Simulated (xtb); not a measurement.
xtb input (GFN2-xTB):

```bash
xtb mol.xyz --gfn 2 --sp --chrg 0 --uhf 2
```
mol.xyz:
```
3

O     -0.01015087     1.07558797    -0.21689088
O      0.00927284     0.00110539     0.42846783
O      0.00087803    -1.07669336    -0.21157695
```

Output:

```
-----------------------------------------------------------
     |                   =====================                   |
     |                           x T B                           |
     |                   =====================                   |
     |                         S. Grimme                         |
     |          Mulliken Center for Theoretical Chemistry        |
     |                    University of Bonn                     |
      -----------------------------------------------------------

   xtb is free software: you can redistribute it and/or modify it under
   the terms of the GNU Lesser General Public License as published by
   the Free Software Foundation, either version 3 of the License, or
   (at your option) any later version.

   xtb is distributed in the hope that it will be useful,
   but WITHOUT ANY WARRANTY; without even the implied warranty of
   MERCHANTABILITY or FITNESS FOR A PARTICULAR PURPOSE.  See the
   GNU Lesser General Public License for more details.

   Cite this work as:
   * C. Bannwarth, E. Caldeweyher, S. Ehlert, A. Hansen, P. Pracht,
     J. Seibert, S. Spicher, S. Grimme, WIREs Comput. Mol. Sci., 2020, 11,
     e01493. DOI: 10.1002/wcms.1493

   for GFN2-xTB:
   * C. Bannwarth, S. Ehlert and S. Grimme., J. Chem. Theory Comput., 2019,
     15, 1652-1671. DOI: 10.1021/acs.jctc.8b01176
   for GFN1-xTB:
   * S. Grimme, C. Bannwarth, P. Shushkov, J. Chem. Theory Comput., 2017,
     13, 1989-2009. DOI: 10.1021/acs.jctc.7b00118
   for GFN0-xTB:
   * P. Pracht, E. Caldeweyher, S. Ehlert, S. Grimme, ChemRxiv, 2019, preprint.
     DOI: 10.26434/chemrxiv.8326202.v1
   for GFN-FF:
   * S. Spicher and S. Grimme, Angew. Chem. Int. Ed., 2020, 59, 15665-15673.
     DOI: 10.1002/anie.202004239

   for ALPB and GBSA implicit solvation:
   * S. Ehlert, M. Stahn, S. Spicher, S. Grimme, J. Chem. Theory Comput.,
     2021, 17, 4250-4261. DOI: 10.1021/acs.jctc.1c00471

   for ddCOSMO and CPCM-X implicit solvation:
   * M. Stahn, S. Ehlert, S. Grimme, J. Phys. Chem. A,
     2023, XX, XXXX-XXXX. DOI: 10.1021/acs.jpca.3c04382

   for DFT-D4:
   * E. Caldeweyher, C. Bannwarth and S. Grimme, J. Chem. Phys., 2017,
     147, 034112. DOI: 10.1063/1.4993215
   * E. Caldeweyher, S. Ehlert, A. Hansen, H. Neugebauer, S. Spicher,
     C. Bannwarth and S. Grimme, J. Chem. Phys., 2019, 150, 154122.
     DOI: 10.1063/1.5090222
   * E. Caldeweyher, J.-M. Mewes, S. Ehlert and S. Grimme, Phys. Chem. Chem. Phys.
     2020, 22, 8499-8512. DOI: 10.1039/D0CP00502A

   for sTDA-xTB:
   * S. Grimme and C. Bannwarth, J. Chem. Phys., 2016, 145, 054103.
     DOI: 10.1063/1.4959605

   in the mass-spec context:
   * V. Asgeirsson, C. Bauer and S. Grimme, Chem. Sci., 2017, 8, 4879.
     DOI: 10.1039/c7sc00601b
   * J. Koopman and S. Grimme, ACS Omega 2019, 4, 12, 15120-15133.
     DOI: 10.1021/acsomega.9b02011

   for metadynamics refer to:
   * S. Grimme, J. Chem. Theory Comput., 2019, 155, 2847-2862
     DOI: 10.1021/acs.jctc.9b00143

   for SPH calculations refer to:
   * S. Spicher and S. Grimme, J. Chem. Theory Comput., 2021, 17, 1701-1714
     DOI: 10.1021/acs.jctc.0c01306

   for ONIOM refer to:
   * C. Plett, A. Katbashev, S. Ehlert, S. Grimme, M. Bursch,
     Phys. Chem. Chem. Phys., 2023, 25, 17860-17868. DOI: 10.1039/D3CP02178E

   for DIPRO refer to:
   * J. Kohn, N. Gildemeister, S. Grimme, D. Fazzi, A. Hansen,
     J. Chem. Phys., 2023, just accepted.

   for PTB refer to:
   * S. Grimme, M. Mueller, A. Hansen, J. Chem. Phys., 2023, 158, 124111.
     DOI: 10.1063/5.0137838

   with help from (in alphabetical order)
   P. Atkinson, C. Bannwarth, F. Bohle, G. Brandenburg, E. Caldeweyher
   M. Checinski, S. Dohm, S. Ehlert, S. Ehrlich, I. Gerasimov, C. Hölzer
   A. Katbashev, J. Kohn, J. Koopman, C. Lavigne, S. Lehtola, F. März, M. Müller,
   F. Musil, H. Neugebauer, J. Pisarek, C. Plett, P. Pracht, F. Pultar,
   J. Seibert, P. Shushkov, S. Spicher, M. Stahn, M. Steiner, T. Strunk,
   J. Stückrath, T. Rose, and J. Unsleber

   ID    Z sym.   atoms
    1    8 O      1-3

           -------------------------------------------------
          |                Calculation Setup                |
           -------------------------------------------------

           -------------------------------------------------
          |                 G F N 2 - x T B                 |
           -------------------------------------------------

        Reference                      10.1021/acs.jctc.8b01176
      * Hamiltonian:
        H0-scaling (s, p, d)           1.850000    2.230000    2.230000
        zeta-weighting                 0.500000
      * Dispersion:
        s8                             2.700000
        a1                             0.520000
        a2                             5.000000
        s9                             5.000000
      * Repulsion:
        kExp                           1.500000    1.000000
        rExp                           1.000000
      * Coulomb:
        alpha                          2.000000
        third order                    shell-resolved
        anisotropic                    true
        a3                             3.000000
        a5                             4.000000
        cn-shift                       1.200000
        cn-exp                         4.000000
        max-rad                        5.000000

          ...................................................
          :                      SETUP                      :
          :.................................................:
          :  # basis functions                  12          :
          :  # atomic orbitals                  12          :
          :  # shells                            6          :
          :  # electrons                        18          :
          :  max. iterations                   250          :
          :  Hamiltonian                  GFN2-xTB          :
          :  restarted?                      false          :
          :  GBSA solvation                  false          :
          :  PC potential                    false          :
          :  electronic temp.          300.0000000     K    :
          :  accuracy                    1.0000000          :
          :  -> integral cutoff          0.2500000E+02      :
          :  -> integral neglect         0.1000000E-07      :
          :  -> SCF convergence          0.1000000E-05 Eh   :
          :  -> wf. convergence          0.1000000E-03 e    :
          :  Broyden damping             0.4000000          :
          :  net charge                          0          :
          :  unpaired electrons                  2          :
          ...................................................

 iter      E             dE          RMSdq      gap      omega  full diag
   1    -11.8339498 -0.118339E+02  0.587E+00   10.08       0.0  T
   2    -11.8594265 -0.254767E-01  0.339E+00   10.07       1.0  T
   3    -11.8597563 -0.329799E-03  0.173E+00   10.09       1.0  T
   4    -11.8599071 -0.150802E-03  0.173E-01   10.10       1.0  T
   5    -11.8599175 -0.103938E-04  0.435E-02   10.09       1.3  T
   6    -11.8599194 -0.188926E-05  0.130E-02   10.09       4.4  T
   7    -11.8599194  0.111496E-07  0.495E-03   10.09      11.7  T
   8    -11.8599194 -0.578310E-07  0.205E-03   10.09      28.1  T
   9    -11.8599194 -0.863759E-08  0.608E-04   10.09      94.9  T
  10    -11.8599194 -0.721663E-10  0.272E-05   10.09    2119.6  T

   *** convergence criteria satisfied after 10 iterations ***

         #    Occupation            Energy/Eh            Energy/eV
      -------------------------------------------------------------
         1        2.0000           -0.8745502             -23.7977
       ...           ...                  ...                  ...
         4        2.0000           -0.7266765             -19.7739
         5        2.0000           -0.6915673             -18.8185
         6        2.0000           -0.6791801             -18.4814
         7        2.0000           -0.5560290             -15.1303
         8        2.0000           -0.5350063             -14.5583
         9        1.0000           -0.5101404             -13.8816
        10        1.0000           -0.4333428             -11.7919 (HOMO)
        11                         -0.0625654              -1.7025 (LUMO)
        12                          0.1053244               2.8660
      -------------------------------------------------------------
                  HL-Gap            0.3707774 Eh           10.0894 eV
             Fermi-level           -0.3852637 Eh          -10.4836 eV

 transition dipole moment (au) for excitation:           9          10
     X       Y       Z
  -0.0636  -0.0003   0.0014  total (au/Debye):    0.064   0.162
 dE (eV)             :    2.090
 oscillator strength :  0.29295E-03

 SCC (total)                   0 d,  0 h,  0 min,  0.020 sec
 SCC setup                      ...        0 min,  0.000 sec (  0.566%)
 Dispersion                     ...        0 min,  0.001 sec (  3.817%)
 classical contributions        ...        0 min,  0.000 sec (  0.101%)
 integral evaluation            ...        0 min,  0.002 sec ( 11.467%)
 iterations                     ...        0 min,  0.009 sec ( 44.092%)
 molecular gradient             ...        0 min,  0.001 sec (  3.073%)
 printout                       ...        0 min,  0.007 sec ( 36.755%)

         :::::::::::::::::::::::::::::::::::::::::::::::::::::
         ::                     SUMMARY                     ::
         :::::::::::::::::::::::::::::::::::::::::::::::::::::
         :: total energy             -11.849404462555 Eh    ::
         :: gradient norm              0.068796729061 Eh/a0 ::
         :: HOMO-LUMO gap             10.089365855146 eV    ::
         ::.................................................::
         :: SCC energy               -11.859919441667 Eh    ::
         :: -> isotropic ES            0.005960312815 Eh    ::
         :: -> anisotropic ES          0.013078805646 Eh    ::
         :: -> anisotropic XC         -0.015197772630 Eh    ::
         :: -> dispersion             -0.000574713777 Eh    ::
         :: repulsion energy           0.010514979112 Eh    ::
         :: add. restraining           0.000000000000 Eh    ::
         :: total charge              -0.000000000000 e     ::
         :::::::::::::::::::::::::::::::::::::::::::::::::::::

           -------------------------------------------------
          |                Property Printout                |
           -------------------------------------------------

    * Orbital Energies and Occupations

         #    Occupation            Energy/Eh            Energy/eV
      -------------------------------------------------------------
         1        2.0000           -0.8745502             -23.7977
         2        2.0000           -0.8365972             -22.7650
         3        2.0000           -0.7578839             -20.6231
         4        2.0000           -0.7266765             -19.7739
         5        2.0000           -0.6915673             -18.8185
         6        2.0000           -0.6791801             -18.4814
         7        2.0000           -0.5560290             -15.1303
         8        2.0000           -0.5350063             -14.5583
         9        1.0000           -0.5101404             -13.8816
        10        1.0000           -0.4333428             -11.7919 (HOMO)
        11                         -0.0625654              -1.7025 (LUMO)
        12                          0.1053244               2.8660
      -------------------------------------------------------------
                  HL-Gap            0.3707774 Eh           10.0894 eV
             Fermi-level           -0.3852637 Eh          -10.4836 eV

     #   Z          covCN         q      C6AA      α(0)
     1   8 O        0.979    -0.132    16.950     5.522
Note: The following floating-point exceptions are signalling: IEEE_DENORMAL
normal termination of xtb
     2   8 O        1.955     0.264    11.476     4.575
     3   8 O        0.979    -0.132    16.950     5.522

 Mol. C6AA /au·bohr⁶  :        135.059259
 Mol. C8AA /au·bohr⁸  :       2725.569421
 Mol. α(0) /au        :         15.619823

Wiberg/Mayer (AO) data.
largest (>0.10) Wiberg bond orders for each atom

 ---------------------------------------------------------------------------
     #   Z sym  total        # sym  WBO       # sym  WBO       # sym  WBO
 ---------------------------------------------------------------------------
     1   8 O    1.889 --     2 O    1.346     3 O    0.543
     2   8 O    2.692 --     3 O    1.346     1 O    1.346
     3   8 O    1.889 --     2 O    1.346     1 O    0.543
 ---------------------------------------------------------------------------

Topologies differ in total number of bonds
Writing topology from bond orders to xtbtopo.mol

molecular dipole:
                 x           y           z       tot (Debye)
 q only:        0.007       0.001       0.320
   full:        0.009       0.001       0.427       1.087
molecular quadrupole (traceless):
                xx          xy          yy          xz          yz          zz
 q only:        0.481       0.008      -1.156       0.004       0.005       0.675
  q+dip:        2.103       0.029      -3.645      -0.012       0.013       1.541
   full:        1.645       0.025      -3.258      -0.001       0.012       1.613

           -------------------------------------------------
          | TOTAL ENERGY              -11.849404462555 Eh   |
          | GRADIENT NORM               0.068796729061 Eh/α |
          | HOMO-LUMO GAP              10.089365855146 eV   |
           -------------------------------------------------

------------------------------------------------------------------------
------------------------------------------------------------------------
 total:
 SCF:
```
